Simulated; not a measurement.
In the unnamed program at the PBE level (PAW), MgSe in the rock salt structure (Fm-3m) relaxes to a = 5.508 Å. Se has 6 nearest neighbours from 2.75 Å (octahedral); Mg has 6 nearest neighbours from 2.75 Å (octahedral). Its formation energy from the elements is -1241 meV/atom, with no fitted shifts.

It is gapped at this level: 1.77 eV (indirect). The valence maximum lies at Γ and the conduction minimum at X (3 equivalent valleys). The screened hybrid HSE06 puts the gap at 2.62 eV. Gap from PBE with spin–orbit coupling: 1.63 eV. Electrons at the band edge weigh 0.24, 0.24, 0.48 mₑ (principal values).

The bulk modulus is 60.6 GPa. Bader charges are Se -1.64, Mg +1.64 e.

Measured, for comparison: a (Å) 5.460 [room temperature; as given in M J Lucero, T M Henderson, G E Scuseria, Journal of Physics Condensed Matter (2012), arXiv:1111.4515] against 5.508; ΔH_f (eV/atom) -1.52 [room temperature; 298 K; as given in Yubo Zhang, Daniil A. Kitchaev, Julia Yang et al., npj Computational Materials (2018), doi:10.1038/s41524-018-0065-z] against -1.24. The calculation is for a static lattice.

The cell was relaxed with PBE under the symmetry of its start. The references are the lowest solids computed at this level, not always the standard phases. Scalar-relativistic: spin–orbit coupling is off unless named, which matters more the heavier the elements.

Potentials: the later of the program's two PAW sets.
